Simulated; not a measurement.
Candidates compared on computed values. The layers that confine heat around a phase-change memory cell, and thermal barrier coatings, want the lowest attainable thermal conductivity.

α-quartz SiO2 serves as the reference. High-temperature limit of the Cahill–Pohl model. A layer 20 nm thick carries 2 GW/m².

Computed with a plane-wave PAW program. v_l, v_t, Young's modulus: r²SCAN, elastic tensor, Hill average; volume per atom: r²SCAN, relaxed cell; gap: r²SCAN.

Started from generated or typed cells, with no claim that the phase is known: 4H-BeO. Spin–orbit coupling is left out unless named; it moves the gap of CdF2 by under 0.05 eV.

The figures follow from the printed values by these rules: κ_min = k_B n^(2/3)(v_l + 2v_t)/2.48 = 0.5567 (v_l + 2v_t)/V^(2/3); drop = flux × thickness/κ_min; relative value = κ_min/κ_min,ref.

| crystal | v_l (km/s) | v_t (km/s) | V (Å³/atom) | Young's modulus (GPa) | E_g (eV) | measured κ near 300 K (W/(m·K)) | κ_min (W/(m·K)) | temperature drop (K) | κ_min (relative) |
|---|---|---|---|---|---|---|---|---|---|
| α-quartz SiO2, reference | 6.07 | 4.09 | 12.62 | 95.7 | 6.60 | – | 1.464 | 27 | 1.00 |
| LiF (rock salt) | 7.55 | 4.61 | 7.94 | 139 | 10.33 | 17.6 | 3.988 | 10 | 2.72 |
| CdF2 (fluorite) | 4.99 | 2.32 | 13.04 | 93.9 | 3.79 | 4.30 | 0.968 | 41 | 0.66 |
| 4H-BeO | 12.14 | 7.41 | 6.84 | 401 | 8.53 | – | 4.165 | 9.6 | 2.84 |
| KMgF3 (cubic perovskite) | 6.80 | 4.03 | 12.62 | 127 | 8.30 | – | 1.526 | 26 | 1.04 |
| ZnF2 (rutile) | 5.82 | 2.76 | 11.53 | 102 | 4.28 | – | 1.237 | 32 | 0.84 |
| KF (rock salt) | 4.82 | 2.66 | 18.80 | 46.4 | 6.91 | – | 0.798 | 50 | 0.55 |

Q: A slip was made in one value of «κ_min (W/(m·K))» and carried on. Locate it and redo the row.

A: The row of LiF shows 3.988. From its own inputs, κ_min = 0.5567 × (7.55 + 2 × 4.61)/7.94^(2/3) = 2.346 W/(m·K). Carried on: temperature drop: 2 GW/m² × 20 nm/2.346 = 17 K; relative κ_min: 2.346/1.464 = 1.60. The other rows agree with the rules.

With the correction: Ranking by relative κ_min, lowest first: KF (0.55 ± 0.012), CdF2 (0.66 ± 0.015), ZnF2 (0.84 ± 0.019), α-quartz SiO2 (1.00 ± 0.022), KMgF3 (1.04 ± 0.023), LiF (1.60 ± 0.036), 4H-BeO (2.84 ± 0.064). The ± follows from allowances picked for this note (v_l 3 %, v_t 3 %, volume per atom 1 %), carried to first order and added in quadrature, each row's own inputs moving alone; ≈ joins neighbours closer than their two ± added in quadrature. 3 of the 6 others clearly beat the reference on this figure.

κ_min estimates the floor for disordered forms near or above the Debye temperature; it is no prediction for the crystal, which as a rule conducts more, and far more where bonds are stiff. Only crystals with gaps over 1.2 eV at this level were drawn, so that electrons carry little heat when undoped. Where several phases of a formula are at hand, those over 0.1 eV/atom above the lowest were not drawn (by r²SCAN where it compared them, else by the largest value; a layered or molecular lowest phase counts only with a dispersion term); other phases could lie lower still. Crystals of Pb, Bi, Tl or Hg, those whose gap spin–orbit coupling moves by over 0.3 eV, and those of Te, I or Sb with no such test at hand were not drawn. Rows were sampled with a lean to familiar crystals, related or not, whatever their agreement with measurement; tables with many equal figures were not kept. Limits of the draw: no hydrogen; for moduli and speeds, an anisotropy index under 2.5, no layered crystals; no unfamiliar magnets, and cubic perovskites only if shown or known to be stable. As a rule kept out of such tables: 4f compounds, open-shell compounds run without a Hubbard term, cells found unstable in the tests at hand, cells close to a higher symmetry, and runs set to a pressure or over 12 % in volume from the crystal's fullest run. A dash marks a value that is not given here.

A measured value of the kinds listed is shown where the reference table holds a checked lead value of that kind for the structure, not marked there as doubtful, approximate or recalled, whatever its agreement with ours; values from the Materials Project, the COD, web pages and sources after 2024 are not used, and direct gaps only where our runs find the gap direct. Measured values: LiF κ near 300 K (lattice; room temperature; 300 K), as given in Toher et al. 2017, arXiv:1611.05714. CdF2 κ near 300 K (lattice; room temperature; 300 K), as given in arXiv:1611.05481. Differences from them hold thermal and zero-point effects unless the basis says static lattice.
